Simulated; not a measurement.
System: C2H5NO, charge 0, singlet. C2H5NO (SMILES CC(N)=O).
B3LYP-D3(BJ)/def2-TZVP minimum from the program:
```xyz
9

O      0.4073     1.2798     0.2945
C      0.0816     0.1387     0.0326
N      0.9986    -0.8468    -0.1811
C     -1.3711    -0.2792    -0.0780
H      0.7350    -1.7899    -0.3986
H     -1.8456     0.3221    -0.8534
H     -1.5079    -1.3353    -0.3100
H     -1.8689    -0.0518     0.8645
H      1.9753    -0.6128    -0.1189
```
Charge 0, spin multiplicity 1.

Total energies in hartree. UHF or UKS for unpaired electrons; spin-orbit terms are left out. Cores are frozen in correlated methods. No relativity. For partners of very few electrons the exact lower level stands in for a higher one.

| species | HF/cc-pVTZ | CCSD(T)/cc-pVTZ | HF/cc-pVQZ | CCSD(T)/cc-pVQZ | CCSD(T)/cc-pVDZ | CCSDT(Q)/cc-pVDZ |
|---|---|---|---|---|---|---|
| 1: C2H5NO (SMILES C(C)(N)=O) | -208.05966 | -208.88986 | -208.07545 | -208.95571 | -208.67023 | -208.67268 |
| 2: O (triplet) | -74.81176 | -74.97396 | -74.81729 | -74.99357 | -74.90995 | -74.91013 |
| 3: C (triplet) | -37.69157 | -37.78076 | -37.69331 | -37.78654 | -37.76038 | -37.76071 |
| 4: N (quartet) | -54.40069 | -54.51471 | -54.40372 | -54.52482 | -54.47850 | -54.47866 |
| 5: H (doublet) | -0.49981 | -0.49981 | -0.49995 | -0.49995 | -0.49928 | -0.49928 |

**Question.** Work out the enthalpy of formation at 298 K (by atomisation, with harmonic B3LYP-D3(BJ) thermal terms and the atoms' measured values of the G2/97 table; no spin-orbit terms) in kJ/mol: take Hartree-Fock from cc-pVQZ, extrapolate the CCSD(T) correlation energy as X^-3 (X = 3, 4), and add CCSDT(Q) - CCSD(T) in cc-pVDZ. The further terms named in the bracket sum to +1.29370 hartree. 1 hartree = 2625.5 kJ/mol.

**Answer.** 
Species 1: correlation (64·(-0.88026) - 27·(-0.83020))/37 = -0.91679; step -0.00245; E1 = -208.07545 + (-0.91679) + (-0.00245) = -208.99469
Species 2: correlation (64·(-0.17628) - 27·(-0.16220))/37 = -0.18655; step -0.00018; E2 = -74.81729 + (-0.18655) + (-0.00018) = -75.00402
Species 3: correlation (64·(-0.09323) - 27·(-0.08919))/37 = -0.09618; step -0.00033; E3 = -37.69331 + (-0.09618) + (-0.00033) = -37.78982
Species 4: correlation (64·(-0.12110) - 27·(-0.11402))/37 = -0.12627; step -0.00016; E4 = -54.40372 + (-0.12627) + (-0.00016) = -54.53015
Species 5: correlation (64·(0.00000) - 27·(0.00000))/37 = 0.00000; step +0.00000; E5 = -0.49995 + (0.00000) + (+0.00000) = -0.49995
+1·E1 -1·E2 -2·E3 -1·E4 -5·E5 +1.29370 = -0.08743 hartree = -229.6 kJ/mol. Measured: -57.0 kcal/mol, -238.5 kJ/mol (G2/97 table in ASE (Curtiss et al.)); atomic spin-orbit terms, which the calculations lack, would raise the computed values. The composite differs from it by +8.9 kJ/mol; core, relativistic and spin-orbit terms are not in it.
